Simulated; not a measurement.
Question: AlNi (CsCl type, Pm-3m) is relaxed with DFT-PBE with PAW potentials. What lattice parameters of the conventional cell result?

Answer: a = 2.893 Å.

Measured, for comparison: a (Å) 2.882 [static lattice; 0 K; as given in H. Levämäki, M. P. J. Punkkinen, K. Kokko et al., Physical Review B (2014), arXiv:1402.3671] against 2.893. The calculation is for a static lattice.

Symmetry was held in the PBE relaxation. The workflow began spin-polarised and lost its moments.

Potentials: the later of the program's two PAW sets.
